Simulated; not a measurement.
# HO (doublet): from Hartree-Fock to the top rungs, cc-pVDZ

Aim: climb from Hartree-Fock through coupled cluster and multireference methods for HO (doublet) at one geometry and basis, and see what each rung misses.

The runs use an electronic-structure code, Gaussian basis; cc-pVDZ, core rule «outside noble gas», up to 1 orbitals frozen.

Plan: UHF; CCSD(T) on ROHF; CCSD(T) on UHF; BCCD(T) on ROHF; CISD; CCSDT(Q) on ROHF; CCSDT(Q) on UHF; CISDTQ; CCSDTQ on ROHF; CCSDTQ on UHF; CASSCF and MRCISD+Q, 7 electrons in 5 orbitals; CASSCF and NEVPT2, 7 electrons in 5 orbitals; Full CI.

34 further runs of the same task are left out: 34 set aside as unsound or not needed.

### Step 1. The system

The geometry is an MP2(full)/6-31G* stationary point (not a proven minimum).

2 atoms, charge 0, spin multiplicity 2.

Atoms are counted from 1 here; the program's logs count them from 0.

Bond lengths: O1–H2 0.979 Å.

In the tables R marks a restricted open-shell determinant and U an unrestricted one; 'valence' is the active space of 7 electrons in 5 orbitals; energies count from the table's Hartree-Fock row.

### Step 2. UHF

File in.yaml:

```yaml
crystal:
  periodic: [false, false, false]
  atoms:
    - {symbol: O, position_ang: [0.000000, 0.000000, 0.000000]}
    - {symbol: H, position_ang: [0.000000, 0.000000, 0.979070]}
basis:
  gaussian: {orbitals: cc-pVDZ}
magnetization: {spin_polarized: true, initial_magnetization: 1}
hamiltonian: {xc: hf}
output: {orbitals: {seedname: orbitals}}
```

The run is started by

```
dft run in.yaml --threads 1 --pin off --events-out ev --progress --plain --max-ram 2764MiB --backend cpu
```

Output:

```text
Functional definition: HF
  name "HF"
  cite "Fock, Z. Phys. 61, 126 (1930) doi:10.1007/BF01340294"
  parent pbe
  exchange = exact_x
  correlation = 0
173 factors; integrals over basis functions are off by at most 1.4e-3 eV
mean field evaluation 1: about -2051.1155 eV, gradient 1.1e1 eV
mean field evaluation 2: about -2051.1157 eV, gradient 1.1e1 eV
mean field evaluation 4: about -2051.5580 eV, gradient 9.7e-1 eV
mean field evaluation 8: about -2051.5629 eV, gradient 3.0e-4 eV
mean field -2051.56287230 eV, -75.3935449579 hartree, gradient 2.7e-5 eV, S^2 0.754722; 0 other end points of the search recorded, 0 dependent functions left out
reference -2051.56287230 eV, -75.3935449579 hartree; 5, 4 occupied and 14, 15 virtual orbitals, 173 factors
Total energy: -2051.56287230 eV, -75.3935449579 hartree
```

Run time: 0.09 s. Hardware: 1 thread of AMD EPYC 7R13, shared host.

From the report: ⟨S²⟩ of the determinant 0.755 (pure doublet: 0.75).

### Step 3. CCSD(T) on ROHF

File in.yaml:

```yaml
crystal:
  periodic: [false, false, false]
  atoms:
    - {symbol: O, position_ang: [0.000000, 0.000000, 0.000000]}
    - {symbol: H, position_ang: [0.000000, 0.000000, 0.979070]}
basis:
  gaussian: {orbitals: cc-pVDZ}
magnetization: {spin_polarized: false, initial_magnetization: 1}
correlation: {method: ccsd_t, electrons: outside_noble_gas}
```

Same command.

Output:

```text
Functional definition: HF
  name "HF"
  cite "Fock, Z. Phys. 61, 126 (1930) doi:10.1007/BF01340294"
  parent pbe
  exchange = exact_x
  correlation = 0
173 factors; integrals over basis functions are off by at most 1.4e-3 eV
mean field evaluation 1: about -2051.0917 eV, gradient 1.3e1 eV
mean field evaluation 2: about -2051.0919 eV, gradient 1.3e1 eV
mean field evaluation 4: about -2051.4546 eV, gradient 1.2e0 eV
mean field evaluation 8: about -2051.4581 eV, gradient 1.7e-4 eV
mean field evaluation 16: about -2051.3776 eV, gradient 4.8e0 eV
mean field evaluation 32: about -2051.4547 eV, gradient 1.2e0 eV
mean field -2051.45811614 eV, -75.3896952400 hartree, gradient 2.4e-6 eV, S^2 0.750000; 2 other end points of the search recorded, 0 dependent functions left out
1 core orbitals not correlated: weight in the atoms' cores, before any rotation towards them, 1.000 or more for the frozen orbitals, at most 0.000 for the correlated occupied ones
reference -2051.45811614 eV, -75.3896952400 hartree; 4, 3 occupied and 14, 15 virtual orbitals, 173 factors
second order -4.09587789 eV of doubles, -0.07347186 eV of singles
cycle   1  -4.46620364 eV  change   -3.0e-1 eV  update   2.9e-2
cycle   2  -4.55910043 eV  change   -9.3e-2 eV  update   1.0e-2
cycle   3  -4.56726449 eV  change   -8.2e-3 eV  update   3.2e-3
cycle   4  -4.56710834 eV  change    1.6e-4 eV  update   1.3e-3
cycle   5  -4.56739101 eV  change   -2.8e-4 eV  update   5.5e-4
cycle   6  -4.56753966 eV  change   -1.5e-4 eV  update   1.8e-4
cycle   7  -4.56752617 eV  change    1.3e-5 eV  update   6.5e-5
cycle   8  -4.56753042 eV  change   -4.3e-6 eV  update   1.6e-5
cycle   9  -4.56753069 eV  change   -2.6e-7 eV  update   2.9e-6
perturbative correction -0.04838925 eV, -0.0017782722 hartree
Total energy: -2056.07403608 eV, -75.5593271688 hartree
```

Wall time 0.3 s (1 thread of AMD EPYC 7R13, shared host).

From the report: correlation -4.6159 eV; T1 0.011; largest double amplitude 0.05.

### Step 4. CCSD(T) on UHF

in.yaml: that of step 3 with these lines changed.

```diff
@@ -7,3 +7,3 @@
   gaussian: {orbitals: cc-pVDZ}
-magnetization: {spin_polarized: false, initial_magnetization: 1}
+magnetization: {spin_polarized: true, initial_magnetization: 1}
 correlation: {method: ccsd_t, electrons: outside_noble_gas}
```

The command is unchanged.

Output:

```text
Functional definition: HF
  name "HF"
  cite "Fock, Z. Phys. 61, 126 (1930) doi:10.1007/BF01340294"
  parent pbe
  exchange = exact_x
  correlation = 0
173 factors; integrals over basis functions are off by at most 1.4e-3 eV
mean field evaluation 1: about -2051.1155 eV, gradient 1.1e1 eV
mean field evaluation 2: about -2051.1157 eV, gradient 1.1e1 eV
mean field evaluation 4: about -2051.5580 eV, gradient 9.7e-1 eV
mean field evaluation 8: about -2051.5629 eV, gradient 3.0e-4 eV
mean field evaluation 16: about -2050.5863 eV, gradient 1.4e1 eV
mean field evaluation 32: about -2051.5629 eV, gradient 5.1e-3 eV
mean field -2051.56287230 eV, -75.3935449579 hartree, gradient 8.4e-7 eV, S^2 0.754722; 2 other end points of the search recorded, 0 dependent functions left out
1 core orbitals not correlated: weight in the atoms' cores, before any rotation towards them, 1.000 or more for the frozen orbitals, at most 0.000 for the correlated occupied ones
reference -2051.56287230 eV, -75.3935449579 hartree; 4, 3 occupied and 14, 15 virtual orbitals, 173 factors
second order -4.06231426 eV of doubles, -0.00000000 eV of singles
cycle   1  -4.35870109 eV  change   -3.0e-1 eV  update   2.9e-2
cycle   2  -4.45489250 eV  change   -9.6e-2 eV  update   1.0e-2
cycle   3  -4.46379397 eV  change   -8.9e-3 eV  update   3.2e-3
cycle   4  -4.46379302 eV  change    9.5e-7 eV  update   1.4e-3
cycle   5  -4.46416534 eV  change   -3.7e-4 eV  update   6.0e-4
cycle   6  -4.46431047 eV  change   -1.5e-4 eV  update   1.9e-4
cycle   7  -4.46428545 eV  change    2.5e-5 eV  update   5.4e-5
cycle   8  -4.46428405 eV  change    1.4e-6 eV  update   1.5e-5
cycle   9  -4.46428299 eV  change    1.1e-6 eV  update   3.5e-6
perturbative correction -0.04761394 eV, -0.0017497800 hartree
Total energy: -2056.07476924 eV, -75.5593541119 hartree
```

Wall time 0.35 s (1 thread of AMD EPYC 7R13, shared host).

From the report: ⟨S²⟩ of the determinant 0.755 (pure doublet: 0.75); correlation -4.5119 eV; T1 0.006; largest double amplitude 0.05.

### Step 5. BCCD(T) on ROHF

File in.yaml:

```yaml
crystal:
  periodic: [false, false, false]
  atoms:
    - {symbol: O, position_ang: [0.000000, 0.000000, 0.000000]}
    - {symbol: H, position_ang: [0.000000, 0.000000, 0.979070]}
basis:
  gaussian: {orbitals: cc-pVDZ}
magnetization: {spin_polarized: false, initial_magnetization: 1}
correlation: {method: bccd_t, electrons: outside_noble_gas}
```

Same command.

Output:

```text
Functional definition: HF
  name "HF"
  cite "Fock, Z. Phys. 61, 126 (1930) doi:10.1007/BF01340294"
  parent pbe
  exchange = exact_x
  correlation = 0
173 factors; integrals over basis functions are off by at most 1.4e-3 eV
mean field evaluation 1: about -2051.0917 eV, gradient 1.3e1 eV
mean field evaluation 2: about -2051.0919 eV, gradient 1.3e1 eV
mean field evaluation 4: about -2051.4546 eV, gradient 1.2e0 eV
mean field evaluation 8: about -2051.4581 eV, gradient 1.7e-4 eV
mean field evaluation 16: about -2051.3776 eV, gradient 4.8e0 eV
mean field evaluation 32: about -2051.4547 eV, gradient 1.2e0 eV
mean field -2051.45811614 eV, -75.3896952400 hartree, gradient 2.4e-6 eV, S^2 0.750000; 2 other end points of the search recorded, 0 dependent functions left out
1 core orbitals not correlated: weight in the atoms' cores, before any rotation towards them, 1.000 or more for the frozen orbitals, at most 0.000 for the correlated occupied ones
reference -2051.45811614 eV, -75.3896952400 hartree; 4, 3 occupied and 14, 15 virtual orbitals, 173 factors
second order -4.09587789 eV of doubles, -0.07347186 eV of singles
cycle   1  -4.47119049 eV  change   -3.0e-1 eV  update   2.9e-2
cycle   2  -4.55743991 eV  change   -8.6e-2 eV  update   1.0e-2
cycle   3  -4.56624800 eV  change   -8.8e-3 eV  update   3.5e-3
cycle   4  -4.56587175 eV  change    3.8e-4 eV  update   1.5e-3
cycle   5  -4.56611715 eV  change   -2.5e-4 eV  update   5.8e-4
cycle   6  -4.56622229 eV  change   -1.1e-4 eV  update   2.0e-4
cycle   7  -4.56627083 eV  change   -4.9e-5 eV  update   8.1e-5
cycle   8  -4.56627121 eV  change   -3.7e-7 eV  update   2.8e-5
cycle   9  -4.56627439 eV  change   -3.2e-6 eV  update   5.4e-6
perturbative correction -0.04953315 eV, -0.0018203096 hartree
Total energy: -2056.07392368 eV, -75.5593230382 hartree
```

Wall time 0.45 s (1 thread of AMD EPYC 7R13, shared host).

From the report: correlation -4.6158 eV; largest double amplitude 0.05.

### Step 6. CISD

in.yaml: that of step 5 with these lines changed.

```diff
@@ -8,2 +8,2 @@
 magnetization: {spin_polarized: false, initial_magnetization: 1}
-correlation: {method: bccd_t, electrons: outside_noble_gas}
+correlation: {active_space: {ras: {orbitals: [3, 1, 14], electrons: 7, max_holes: 2, max_particles: 2}, fixed_orbitals: true}}
```

Same command.

Output:

```text
Functional definition: HF
  name "HF"
  cite "Fock, Z. Phys. 61, 126 (1930) doi:10.1007/BF01340294"
  parent pbe
  exchange = exact_x
  correlation = 0
173 factors; integrals over basis functions are off by at most 1.4e-3 eV
mean field evaluation 1: about -2051.0917 eV, gradient 1.3e1 eV
mean field evaluation 2: about -2051.0919 eV, gradient 1.3e1 eV
mean field evaluation 4: about -2051.4546 eV, gradient 1.2e0 eV
mean field evaluation 8: about -2051.4581 eV, gradient 1.7e-4 eV
mean field evaluation 16: about -2051.4581 eV, gradient 1.0e-6 eV
mean field -2051.45811614 eV, -75.3896952400 hartree, gradient 2.4e-6 eV, S^2 0.750000; 2 other end points of the search recorded, 0 dependent functions left out
reference -2051.45811614 eV, -75.3896952400 hartree; 5, 4 occupied and 14, 15 virtual orbitals, 173 factors
state -2055.90184934 eV, -75.5529994228 hartree
Total energy: -2055.90184934 eV, -75.5529994228 hartree
```

Wall time 0.47 s (1 thread of AMD EPYC 7R13, shared host).

From the report: 1,348 determinants.

### Step 7. CCSDT(Q) on ROHF

in.yaml: that of step 6 with these lines changed.

```diff
@@ -8,2 +8,2 @@
 magnetization: {spin_polarized: false, initial_magnetization: 1}
-correlation: {active_space: {ras: {orbitals: [3, 1, 14], electrons: 7, max_holes: 2, max_particles: 2}, fixed_orbitals: true}}
+correlation: {method: ccsdt_q, electrons: outside_noble_gas}
```

The command is unchanged.

Output:

```text
Functional definition: HF
  name "HF"
  cite "Fock, Z. Phys. 61, 126 (1930) doi:10.1007/BF01340294"
  parent pbe
  exchange = exact_x
  correlation = 0
276 factors; integrals over basis functions are off by at most 1.7e-7 eV
mean field evaluation 1: about -2051.0917 eV, gradient 1.3e1 eV
mean field evaluation 2: about -2051.0919 eV, gradient 1.3e1 eV
mean field evaluation 4: about -2051.4546 eV, gradient 1.2e0 eV
mean field evaluation 8: about -2051.4581 eV, gradient 1.7e-4 eV
mean field evaluation 16: about -2051.3776 eV, gradient 4.8e0 eV
mean field evaluation 32: about -2051.4547 eV, gradient 1.2e0 eV
mean field -2051.45812037 eV, -75.3896953954 hartree, gradient 2.4e-6 eV, S^2 0.750000; 2 other end points of the search recorded, 0 dependent functions left out
1 core orbitals not correlated: weight in the atoms' cores, before any rotation towards them, 1.000 or more for the frozen orbitals, at most 0.000 for the correlated occupied ones
reference -2051.45812037 eV, -75.3896953954 hartree; 4, 3 occupied and 14, 15 virtual orbitals, 276 factors
second order -4.09589459 eV of doubles, -0.07347177 eV of singles
cycle   1  -4.46620810 eV  change   -3.0e-1 eV  update   3.2e-2
cycle   2  -4.60370630 eV  change   -1.4e-1 eV  update   1.2e-2
cycle   3  -4.62269548 eV  change   -1.9e-2 eV  update   5.0e-3
cycle   4  -4.61993934 eV  change    2.8e-3 eV  update   2.1e-3
cycle   5  -4.62064596 eV  change   -7.1e-4 eV  update   9.3e-4
cycle   6  -4.62124575 eV  change   -6.0e-4 eV  update   4.8e-4
cycle   7  -4.62125224 eV  change   -6.5e-6 eV  update   2.0e-4
cycle   8  -4.62127609 eV  change   -2.4e-5 eV  update   7.3e-5
cycle   9  -4.62126761 eV  change    8.5e-6 eV  update   2.2e-5
cycle  10  -4.62126039 eV  change    7.2e-6 eV  update   7.5e-6
cycle  11  -4.62126394 eV  change   -3.5e-6 eV  update   2.4e-6
cycle  12  -4.62126274 eV  change    1.2e-6 eV  update   8.1e-7
cycle  13  -4.62126239 eV  change    3.5e-7 eV  update   2.3e-7
perturbative correction -0.00690703 eV, -0.0002538286 hartree
Total energy: -2056.08628979 eV, -75.5597774845 hartree
```

Run time: 2.4 s. Hardware: 1 thread of AMD EPYC 7R13, shared host.

From the report: correlation -4.6282 eV; T1 0.011; largest double amplitude 0.05.

### Step 8. CCSDT(Q) on UHF

in.yaml: that of step 7 with these lines changed.

```diff
@@ -7,3 +7,3 @@
   gaussian: {orbitals: cc-pVDZ}
-magnetization: {spin_polarized: false, initial_magnetization: 1}
+magnetization: {spin_polarized: true, initial_magnetization: 1}
 correlation: {method: ccsdt_q, electrons: outside_noble_gas}
```

Same command.

Output:

```text
Functional definition: HF
  name "HF"
  cite "Fock, Z. Phys. 61, 126 (1930) doi:10.1007/BF01340294"
  parent pbe
  exchange = exact_x
  correlation = 0
276 factors; integrals over basis functions are off by at most 1.7e-7 eV
mean field evaluation 1: about -2051.1155 eV, gradient 1.1e1 eV
mean field evaluation 2: about -2051.1157 eV, gradient 1.1e1 eV
mean field evaluation 4: about -2051.5580 eV, gradient 9.7e-1 eV
mean field evaluation 8: about -2051.5629 eV, gradient 3.0e-4 eV
mean field evaluation 16: about -2050.5863 eV, gradient 1.4e1 eV
mean field evaluation 32: about -2051.5629 eV, gradient 5.1e-3 eV
mean field -2051.56287636 eV, -75.3935451071 hartree, gradient 8.3e-7 eV, S^2 0.754722; 2 other end points of the search recorded, 0 dependent functions left out
1 core orbitals not correlated: weight in the atoms' cores, before any rotation towards them, 1.000 or more for the frozen orbitals, at most 0.000 for the correlated occupied ones
reference -2051.56287636 eV, -75.3935451071 hartree; 4, 3 occupied and 14, 15 virtual orbitals, 276 factors
second order -4.06233087 eV of doubles, -0.00000000 eV of singles
cycle   1  -4.35870574 eV  change   -3.0e-1 eV  update   3.2e-2
cycle   2  -4.49783710 eV  change   -1.4e-1 eV  update   1.2e-2
cycle   3  -4.51801304 eV  change   -2.0e-2 eV  update   5.0e-3
cycle   4  -4.51575511 eV  change    2.3e-3 eV  update   2.1e-3
cycle   5  -4.51658648 eV  change   -8.3e-4 eV  update   1.0e-3
cycle   6  -4.51723783 eV  change   -6.5e-4 eV  update   5.0e-4
cycle   7  -4.51721612 eV  change    2.2e-5 eV  update   2.0e-4
cycle   8  -4.51722933 eV  change   -1.3e-5 eV  update   7.4e-5
cycle   9  -4.51721839 eV  change    1.1e-5 eV  update   2.5e-5
cycle  10  -4.51721068 eV  change    7.7e-6 eV  update   8.7e-6
cycle  11  -4.51721427 eV  change   -3.6e-6 eV  update   2.6e-6
cycle  12  -4.51721293 eV  change    1.3e-6 eV  update   7.4e-7
cycle  13  -4.51721254 eV  change    4.0e-7 eV  update   2.2e-7
perturbative correction -0.00689021 eV, -0.0002532105 hartree
Total energy: -2056.08697911 eV, -75.5598028164 hartree
```

Wall time 2.1 s (1 thread of AMD EPYC 7R13, shared host).

From the report: ⟨S²⟩ of the determinant 0.755 (pure doublet: 0.75); correlation -4.5241 eV; T1 0.006; largest double amplitude 0.05.

### Step 9. CISDTQ

File in.yaml:

```yaml
crystal:
  periodic: [false, false, false]
  atoms:
    - {symbol: O, position_ang: [0.000000, 0.000000, 0.000000]}
    - {symbol: H, position_ang: [0.000000, 0.000000, 0.979070]}
basis:
  gaussian: {orbitals: cc-pVDZ}
magnetization: {spin_polarized: false, initial_magnetization: 1}
correlation: {active_space: {ras: {orbitals: [3, 1, 14], electrons: 7, max_holes: 4, max_particles: 4}, fixed_orbitals: true}}
```

Launched as before.

Output:

```text
Functional definition: HF
  name "HF"
  cite "Fock, Z. Phys. 61, 126 (1930) doi:10.1007/BF01340294"
  parent pbe
  exchange = exact_x
  correlation = 0
173 factors; integrals over basis functions are off by at most 1.4e-3 eV
mean field evaluation 1: about -2051.0917 eV, gradient 1.3e1 eV
mean field evaluation 2: about -2051.0919 eV, gradient 1.3e1 eV
mean field evaluation 4: about -2051.4546 eV, gradient 1.2e0 eV
mean field evaluation 8: about -2051.4581 eV, gradient 1.7e-4 eV
mean field evaluation 16: about -2051.4581 eV, gradient 1.0e-6 eV
mean field -2051.45811614 eV, -75.3896952400 hartree, gradient 2.4e-6 eV, S^2 0.750000; 2 other end points of the search recorded, 0 dependent functions left out
reference -2051.45811614 eV, -75.3896952400 hartree; 5, 4 occupied and 14, 15 virtual orbitals, 173 factors
state -2056.08380885 eV, -75.5596863117 hartree
Total energy: -2056.08380885 eV, -75.5596863117 hartree
```

Wall time 1.9 s (1 thread of AMD EPYC 7R13, shared host).

From the report: 96,389 determinants.

### Step 10. CCSDTQ on ROHF

in.yaml: that of step 9 with these lines changed.

```diff
@@ -8,2 +8,2 @@
 magnetization: {spin_polarized: false, initial_magnetization: 1}
-correlation: {active_space: {ras: {orbitals: [3, 1, 14], electrons: 7, max_holes: 4, max_particles: 4}, fixed_orbitals: true}}
+correlation: {method: ccsdtq, electrons: outside_noble_gas}
```

Same command.

Output:

```text
Functional definition: HF
  name "HF"
  cite "Fock, Z. Phys. 61, 126 (1930) doi:10.1007/BF01340294"
  parent pbe
  exchange = exact_x
  correlation = 0
276 factors; integrals over basis functions are off by at most 1.7e-7 eV
mean field evaluation 1: about -2051.0917 eV, gradient 1.3e1 eV
mean field evaluation 2: about -2051.0919 eV, gradient 1.3e1 eV
mean field evaluation 4: about -2051.4546 eV, gradient 1.2e0 eV
mean field evaluation 8: about -2051.4581 eV, gradient 1.7e-4 eV
mean field evaluation 16: about -2051.3776 eV, gradient 4.8e0 eV
mean field evaluation 32: about -2051.4547 eV, gradient 1.2e0 eV
mean field -2051.45812037 eV, -75.3896953954 hartree, gradient 2.4e-6 eV, S^2 0.750000; 2 other end points of the search recorded, 0 dependent functions left out
1 core orbitals not correlated: weight in the atoms' cores, before any rotation towards them, 1.000 or more for the frozen orbitals, at most 0.000 for the correlated occupied ones
reference -2051.45812037 eV, -75.3896953954 hartree; 4, 3 occupied and 14, 15 virtual orbitals, 276 factors
second order -4.09589459 eV of doubles, -0.07347177 eV of singles
cycle   1  -4.46620810 eV  change   -3.0e-1 eV  update   3.2e-2
cycle   2  -4.61335647 eV  change   -1.5e-1 eV  update   1.2e-2
cycle   3  -4.63006669 eV  change   -1.7e-2 eV  update   5.2e-3
cycle   4  -4.62648539 eV  change    3.6e-3 eV  update   2.1e-3
cycle   5  -4.62798709 eV  change   -1.5e-3 eV  update   9.8e-4
cycle   6  -4.62853450 eV  change   -5.5e-4 eV  update   5.3e-4
cycle   7  -4.62831186 eV  change    2.2e-4 eV  update   2.3e-4
cycle   8  -4.62844490 eV  change   -1.3e-4 eV  update   9.8e-5
cycle   9  -4.62845781 eV  change   -1.3e-5 eV  update   3.0e-5
cycle  10  -4.62843231 eV  change    2.5e-5 eV  update   1.2e-5
cycle  11  -4.62844001 eV  change   -7.7e-6 eV  update   4.2e-6
cycle  12  -4.62844001 eV  change    2.5e-9 eV  update   1.6e-6
cycle  13  -4.62844045 eV  change   -4.4e-7 eV  update   5.2e-7
Total energy: -2056.08656082 eV, -75.5597874446 hartree
```

It took 15 s on 1 thread of AMD EPYC 7R13, shared host.

From the report: correlation -4.6284 eV; T1 0.011; largest double amplitude 0.05.

### Step 11. CCSDTQ on UHF

in.yaml: that of step 10 with these lines changed.

```diff
@@ -7,3 +7,3 @@
   gaussian: {orbitals: cc-pVDZ}
-magnetization: {spin_polarized: false, initial_magnetization: 1}
+magnetization: {spin_polarized: true, initial_magnetization: 1}
 correlation: {method: ccsdtq, electrons: outside_noble_gas}
```

The command is unchanged.

Output:

```text
Functional definition: HF
  name "HF"
  cite "Fock, Z. Phys. 61, 126 (1930) doi:10.1007/BF01340294"
  parent pbe
  exchange = exact_x
  correlation = 0
276 factors; integrals over basis functions are off by at most 1.7e-7 eV
mean field evaluation 1: about -2051.1155 eV, gradient 1.1e1 eV
mean field evaluation 2: about -2051.1157 eV, gradient 1.1e1 eV
mean field evaluation 4: about -2051.5580 eV, gradient 9.7e-1 eV
mean field evaluation 8: about -2051.5629 eV, gradient 3.0e-4 eV
mean field evaluation 16: about -2050.5863 eV, gradient 1.4e1 eV
mean field evaluation 32: about -2051.5629 eV, gradient 5.1e-3 eV
mean field -2051.56287636 eV, -75.3935451071 hartree, gradient 8.3e-7 eV, S^2 0.754722; 2 other end points of the search recorded, 0 dependent functions left out
1 core orbitals not correlated: weight in the atoms' cores, before any rotation towards them, 1.000 or more for the frozen orbitals, at most 0.000 for the correlated occupied ones
reference -2051.56287636 eV, -75.3935451071 hartree; 4, 3 occupied and 14, 15 virtual orbitals, 276 factors
second order -4.06233087 eV of doubles, -0.00000000 eV of singles
cycle   1  -4.35870574 eV  change   -3.0e-1 eV  update   3.2e-2
cycle   2  -4.50738532 eV  change   -1.5e-1 eV  update   1.2e-2
cycle   3  -4.52533149 eV  change   -1.8e-2 eV  update   5.3e-3
cycle   4  -4.52225861 eV  change    3.1e-3 eV  update   2.2e-3
cycle   5  -4.52390644 eV  change   -1.6e-3 eV  update   1.0e-3
cycle   6  -4.52452287 eV  change   -6.2e-4 eV  update   5.7e-4
cycle   7  -4.52426030 eV  change    2.6e-4 eV  update   2.3e-4
cycle   8  -4.52437425 eV  change   -1.1e-4 eV  update   9.7e-5
cycle   9  -4.52438686 eV  change   -1.3e-5 eV  update   3.4e-5
cycle  10  -4.52435903 eV  change    2.8e-5 eV  update   1.4e-5
cycle  11  -4.52436757 eV  change   -8.5e-6 eV  update   4.6e-6
cycle  12  -4.52436742 eV  change    1.5e-7 eV  update   1.6e-6
cycle  13  -4.52436782 eV  change   -4.0e-7 eV  update   5.0e-7
Total energy: -2056.08724419 eV, -75.5598125578 hartree
```

Run time: 15 s. Hardware: 1 thread of AMD EPYC 7R13, shared host.

From the report: ⟨S²⟩ of the determinant 0.755 (pure doublet: 0.75); correlation -4.5244 eV; T1 0.006; largest double amplitude 0.05.

(Continued in part 2 of 2.)
